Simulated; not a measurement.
Zinc-blende CuI, band gap

Reference value: 3.12 eV (measured, temperature not stated, no zero-point or thermal correction, sources range from 2.95 to 3.12; as tabulated in Abedi et al. (2022), arXiv:2211.14644).

**Question.** Which of these levels comes closest to the reference?
A. HSE06+SOC
B. PBE+SOC
C. r²SCAN+SOC
D. PBEsol+SOC

**Answer.** A, HSE06+SOC

```json
[
 {"level (code)": "PBE+SOC", "value (eV)": "0.99 (direct)", "cell (Å³/atom)": "27.60", "difference (eV)": "-2.13"},
 {"level (code)": "PBEsol+SOC", "value (eV)": "0.87 (direct)", "cell (Å³/atom)": "27.60", "difference (eV)": "-2.25"},
 {"level (code)": "r²SCAN+SOC", "value (eV)": "1.49 (direct)", "cell (Å³/atom)": "27.60", "difference (eV)": "-1.63"},
 {"level (code)": "HSE06+SOC", "value (eV)": "2.42 (direct)", "cell (Å³/atom)": "27.60", "difference (eV)": "-0.70"}
]
```

Of these levels HSE06+SOC (-0.70 eV) comes nearest. Farthest off: PBEsol+SOC (-2.25 eV). Of these only HSE06+SOC lands within 1 eV. All 4 levels lie below the reference.

Density-functional values are differences of (generalised) Kohn–Sham levels of a static lattice; semilocal ones lie below quasiparticle gaps as a rule. Measured values hold zero-point and thermal shifts unless a correction is named.  Values are at the measured cell. Cutoffs and k meshes differ between the levels. The program's density-functional and Hartree–Fock values are scalar-relativistic unless marked +SOC, with PAW data made under PBE.

Differences are worked out from the printed values.
